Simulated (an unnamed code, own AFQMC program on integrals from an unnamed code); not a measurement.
**N₂H₂ (singlet): AFQMC on the coupled-cluster ladder at distance N1–N2 = 1.096 Å, cc-pVDZ**

How near does AFQMC come to the top of the ladder for N₂H₂ (singlet)?

Program: unnamed code, Gaussian basis, and an in-house AFQMC program on its integrals; all values are calculated. Level of theory: cc-pVDZ, frozen cores. These are calculated values, not measurements.

To be run: PBE (unrestricted); r2SCAN (unrestricted); PBE0 (unrestricted); B3LYP (unrestricted); wB97M-V (unrestricted); B2PLYP (unrestricted); CCSD(T) on RHF; CCSDT(Q) on RHF; Phaseless AFQMC, CISD trial on RHF; Phaseless AFQMC, single-determinant trial on RHF; Free-projection AFQMC, CISD trial on RHF; UHF.

19 further runs of the same task are left out: 8 that didn't finish, 11 set aside as unsound or not needed. Runs told in other sessions of the task aren't counted.

## 1. The system

The geometry derives from a PBE0/def2-TZVP stationary point (not a proven minimum). One bond is set to the value named and the two fragments are kept rigid.

4 atoms, charge 0, spin multiplicity 1.

Atoms are counted from 1 here; the program's logs count them from 0.

Bond lengths: N1–N2 1.096 Å, N1–H3 1.033 Å, N2–H4 1.033 Å. Angles: N2–N1–H3 106.9°, N1–N2–H4 106.9°.

## 2. PBE (unrestricted)

in.yaml

```yaml
crystal:
  periodic: [false, false, false]
  atoms:
    - {symbol: N, position_ang: [0.000000, -0.168498, 0.521452]}
    - {symbol: N, position_ang: [0.000000, 0.168498, -0.521452]}
    - {symbol: H, position_ang: [0.000000, 0.680423, 1.110680]}
    - {symbol: H, position_ang: [0.000000, -0.680423, -1.110680]}
basis:
  gaussian: {orbitals: cc-pVDZ}
magnetization: {spin_polarized: true, initial_magnetization: 0}
hamiltonian: {xc: {name: PBE}}
output: {orbitals: {seedname: orbitals}}
```

On the command line:

```bash
> dft run in.yaml --threads 1 --pin off --events-out ev --progress --plain --max-ram 1382MiB
```

The log of the run:

```text
Functional definition: PBE
  name "PBE"
  cite "Perdew, Burke & Ernzerhof, Phys. Rev. Lett. 77, 3865 (1996) doi:10.1103/PhysRevLett.77.3865"
  parent pbe
  parameter kappa = 0.804
  parameter beta = 0.06672455060314922
  exchange = pbe_x(kappa = kappa, mu = beta*pi^2/3)
  correlation = pbe_c(beta = beta)
512 factors; their error is unknown
mean field evaluation 1: about -3002.2453 eV, gradient 2.9e1 eV
mean field evaluation 2: about -2999.5013 eV, gradient 3.9e1 eV
mean field evaluation 4: about -3006.1358 eV, gradient 2.7e-1 eV
mean field evaluation 8: about -3006.1137 eV, gradient 1.1e-3 eV
mean field -3006.11368922 eV, -110.4726404618 hartree, gradient 3.8e-7 eV, S^2 0.000000; 0 other end points of the search recorded, 0 dependent functions left out
reference -3006.11370991 eV, -110.4726412222 hartree; 8, 8 occupied and 30, 30 virtual orbitals, 512 factors
Total energy: -3006.11370991 eV, -110.4726412222 hartree
```

Wall time 0.3 s (1 thread of AMD EPYC 9R45 (Zen 5), shared host).

From the report: ⟨S²⟩ of the determinant 0.000 (pure singlet: 0.00).

## 3. r2SCAN (unrestricted)

in.yaml: that of step 2 with these lines changed.

```diff
@@ -10,3 +10,2 @@
 magnetization: {spin_polarized: true, initial_magnetization: 0}
-hamiltonian: {xc: {name: PBE}}
-output: {orbitals: {seedname: orbitals}}
+hamiltonian: {xc: {name: r2SCAN}}
```

The command is unchanged.

The log of the run:

```text
Functional definition: r2SCAN
  name "r2SCAN"
  cite "Furness, Kaplan, Ning, Perdew & Sun, J. Phys. Chem. Lett. 11, 8208 (2020) doi:10.1021/acs.jpclett.0c02405"
  cite "Furness, Kaplan, Ning, Perdew & Sun, J. Phys. Chem. Lett. 11, 9248 (2020) doi:10.1021/acs.jpclett.0c03077"
  parent r2scan
  parameter k0 = 0.174
  parameter k1 = 0.065
  parameter a1 = 4.9479
  exchange = r2scan_x(k0 = k0, k1 = k1, a1 = a1)
  correlation = r2scan_c
512 factors; their error is unknown
mean field evaluation 1: about -3004.8850 eV, gradient 2.6e1 eV
mean field evaluation 2: about -3004.0028 eV, gradient 3.0e1 eV
mean field evaluation 4: about -3007.9622 eV, gradient 1.5e-1 eV
mean field evaluation 8: about -3007.9414 eV, gradient 5.8e-3 eV
mean field -3007.94143430 eV, -110.5398088547 hartree, gradient 1.2e-5 eV, S^2 0.000000; 0 other end points of the search recorded, 0 dependent functions left out
reference -3007.94144009 eV, -110.5398090672 hartree; 8, 8 occupied and 30, 30 virtual orbitals, 512 factors
Total energy: -3007.94144009 eV, -110.5398090672 hartree
```

It took 0.54 s on 1 thread of AMD EPYC 9R45 (Zen 5), shared host.

From the report: ⟨S²⟩ of the determinant 0.000 (pure singlet: 0.00).

## 4. PBE0 (unrestricted)

in.yaml: that of step 3 with these lines changed.

```diff
@@ -10,2 +10,3 @@
 magnetization: {spin_polarized: true, initial_magnetization: 0}
-hamiltonian: {xc: {name: r2SCAN}}
+hamiltonian: {xc: {name: PBE0}}
+output: {orbitals: {seedname: orbitals}}
```

Launched as before.

The log of the run:

```text
Functional definition: PBE0
  name "PBE0"
  cite "Adamo & Barone, J. Chem. Phys. 110, 6158 (1999) doi:10.1063/1.478522"
  cite "Perdew, Burke & Ernzerhof, Phys. Rev. Lett. 77, 3865 (1996) doi:10.1103/PhysRevLett.77.3865"
  parent pbe
  parameter a = 0.25
  parameter kappa = 0.804
  parameter beta = 0.06672455060314922
  exchange = (1 - a)*pbe_x(kappa = kappa, mu = beta*pi^2/3) + a*exact_x
  correlation = pbe_c(beta = beta)
358 factors; integrals over basis functions are off by at most 1.4e-3 eV
mean field evaluation 1: about -3004.0559 eV, gradient 2.3e1 eV
mean field evaluation 2: about -3004.2602 eV, gradient 2.2e1 eV
mean field evaluation 4: about -3006.2882 eV, gradient 7.9e-2 eV
mean field evaluation 8: about -3006.2869 eV, gradient 1.2e-4 eV
mean field -3006.28694730 eV, -110.4790075788 hartree, gradient 4.6e-6 eV, S^2 0.000000; 0 other end points of the search recorded, 0 dependent functions left out
reference -3006.28696226 eV, -110.4790081287 hartree; 8, 8 occupied and 30, 30 virtual orbitals, 358 factors
Total energy: -3006.28696226 eV, -110.4790081287 hartree
```

Run time: 0.3 s. Hardware: 1 thread of AMD EPYC 9R45 (Zen 5), shared host.

From the report: ⟨S²⟩ of the determinant 0.000 (pure singlet: 0.00).

## 5. B3LYP (unrestricted)

in.yaml: that of step 4 with these lines changed.

```diff
@@ -10,3 +10,2 @@
 magnetization: {spin_polarized: true, initial_magnetization: 0}
-hamiltonian: {xc: {name: PBE0}}
-output: {orbitals: {seedname: orbitals}}
+hamiltonian: {xc: {name: B3LYP}}
```

The command is unchanged.

The log of the run, shortened:

```text
Functional definition: B3LYP
  name "B3LYP"
  cite "Stephens, Devlin, Chabalowski & Frisch, J. Phys. Chem. 98, 11623 (1994) doi:10.1021/j100096a001"
  cite "Becke, Phys. Rev. A 38, 3098 (1988) doi:10.1103/PhysRevA.38.3098"
  cite "Lee, Yang & Parr, Phys. Rev. B 37, 785 (1988) doi:10.1103/PhysRevB.37.785"
  cite "Vosko, Wilk & Nusair, Can. J. Phys. 58, 1200 (1980) doi:10.1139/p80-159"
[...]
358 factors; integrals over basis functions are off by at most 1.4e-3 eV
[...]
mean field -3009.65401060 eV, -110.6027448726 hartree, gradient 1.5e-5 eV, S^2 0.000000; 0 other end points of the search recorded, 0 dependent functions left out
reference -3009.65415989 eV, -110.6027503591 hartree; 8, 8 occupied and 30, 30 virtual orbitals, 358 factors
Total energy: -3009.65415989 eV, -110.6027503591 hartree
```

Wall time 0.33 s (1 thread of AMD EPYC 9R45 (Zen 5), shared host).

From the report: ⟨S²⟩ of the determinant 0.000 (pure singlet: 0.00).

## 6. wB97M-V (unrestricted)

in.yaml: that of step 5 with these lines changed.

```diff
@@ -10,2 +10,3 @@
 magnetization: {spin_polarized: true, initial_magnetization: 0}
-hamiltonian: {xc: {name: B3LYP}}
+hamiltonian: {xc: {name: wB97M-V}}
+output: {orbitals: {seedname: orbitals}}
```

Launched as before.

The log of the run, shortened:

```text
Functional definition: wB97M-V
  name "wB97M-V"
  cite "Mardirossian & Head-Gordon, J. Chem. Phys. 144, 214110 (2016) doi:10.1063/1.4952647"
  cite "Becke, J. Chem. Phys. 107, 8554 (1997) doi:10.1063/1.475007"
  cite "Vydrov & Van Voorhis, J. Chem. Phys. 133, 244103 (2010) doi:10.1063/1.3521275"
  # Of w^i u^j: cxij and so on, Table III.
[...]
  gx(w, u) = 1 - cx + cx01*u + cx10*w
  gss(w, u) = css00 + css04*u^4 + css10*w + css20*w^2 + css43*w^4*u^3
  gos(w, u) = cos00 + cos10*w + (cos20 + cos21*u)*w^2 + (cos60 + cos61*u)*w^6
[...]
      + integral(e_c_pw_mod_opposite_spin*gos(b97_w_opposite, b97_u_opposite)) + vv10(b, c)
358 factors; integrals over basis functions are off by at most 1.4e-3 eV
100 factors; integrals over basis functions are off by at most 6.2e-6 eV
[...]
mean field -3008.62910786 eV, -110.5650803919 hartree, gradient 6.1e-6 eV, S^2 0.000000; 0 other end points of the search recorded, 0 dependent functions left out
reference -3008.62912992 eV, -110.5650812025 hartree; 8, 8 occupied and 30, 30 virtual orbitals, 358 factors
Total energy: -3008.62912992 eV, -110.5650812025 hartree
```

Wall time 0.97 s (1 thread of AMD EPYC 9R45 (Zen 5), shared host).

From the report: ⟨S²⟩ of the determinant 0.000 (pure singlet: 0.00).

## 7. B2PLYP (unrestricted)

in.yaml: that of step 6 with these lines changed.

```diff
@@ -10,3 +10,3 @@
 magnetization: {spin_polarized: true, initial_magnetization: 0}
-hamiltonian: {xc: {name: wB97M-V}}
-output: {orbitals: {seedname: orbitals}}
+hamiltonian: {xc: {name: B2PLYP}}
+correlation: {electrons: outside_noble_gas}
```

The command is unchanged.

The log of the run, shortened:

```text
Functional definition: B2PLYP
  name "B2PLYP"
  cite "Grimme, J. Chem. Phys. 124, 034108 (2006) doi:10.1063/1.2148954"
  cite "Becke, Phys. Rev. A 38, 3098 (1988) doi:10.1103/PhysRevA.38.3098"
  cite "Lee, Yang & Parr, Phys. Rev. B 37, 785 (1988) doi:10.1103/PhysRevB.37.785"
[...]
358 factors; integrals over basis functions are off by at most 1.4e-3 eV
[...]
mean field -3003.93504524 eV, -110.3925767722 hartree, gradient 1.7e-6 eV, S^2 0.000000; 0 other end points of the search recorded, 0 dependent functions left out
2 core orbitals not correlated: weight in the atoms' cores, before any rotation towards them, 1.000 or more for the frozen orbitals, at most 0.000 for the correlated occupied ones
reference -3003.93513850 eV, -110.3925801995 hartree; 6, 6 occupied and 30, 30 virtual orbitals, 358 factors
second order -10.28056453 eV of doubles, -0.00000000 eV of singles
Total energy: -3006.71089092 eV, -110.4945872195 hartree
```

Wall time 0.36 s (1 thread of AMD EPYC 9R45 (Zen 5), shared host).

From the report: ⟨S²⟩ of the determinant 0.000 (pure singlet: 0.00).

## 8. CCSD(T) on RHF

in.yaml: that of step 7 with these lines changed.

```diff
@@ -9,4 +9,3 @@
   gaussian: {orbitals: cc-pVDZ}
-magnetization: {spin_polarized: true, initial_magnetization: 0}
-hamiltonian: {xc: {name: B2PLYP}}
-correlation: {electrons: outside_noble_gas}
+magnetization: {spin_polarized: false}
+correlation: {method: ccsd_t, electrons: outside_noble_gas, hamiltonian_folder: ham}
```

Same command.

The log of the run, shortened:

```text
Functional definition: HF
  name "HF"
  cite "Fock, Z. Phys. 61, 126 (1930) doi:10.1007/BF01340294"
  parent pbe
[...]
358 factors; integrals over basis functions are off by at most 1.4e-3 eV
[...]
mean field -2992.57811013 eV, -109.9752171051 hartree, gradient 4.3e-6 eV, S^2 0.000000; 0 other end points of the search recorded, 0 dependent functions left out
2 core orbitals not correlated: weight in the atoms' cores, before any rotation towards them, 1.000 or more for the frozen orbitals, at most 0.000 for the correlated occupied ones
reference -2992.57811013 eV, -109.9752171051 hartree; 6, 6 occupied and 30, 30 virtual orbitals, 358 factors
second order -8.45882490 eV of doubles, -0.00000000 eV of singles
cycle   1  -8.74777894 eV  change   -2.9e-1 eV  update   5.5e-2
[...]
cycle   9  -9.02222071 eV  change    6.8e-6 eV  update   6.7e-6
perturbative correction -0.24968096 eV, -0.0091756059 hartree
Total energy: -3001.85001180 eV, -110.3159532066 hartree
```

Wall time 0.21 s (1 thread of AMD EPYC 9R45 (Zen 5), shared host).

From the report: correlation -9.2719 eV; T1 0.009; largest double amplitude 0.11.

This run also writes the integrals to the folder ham.

(Part 1 of 2 ends here.)
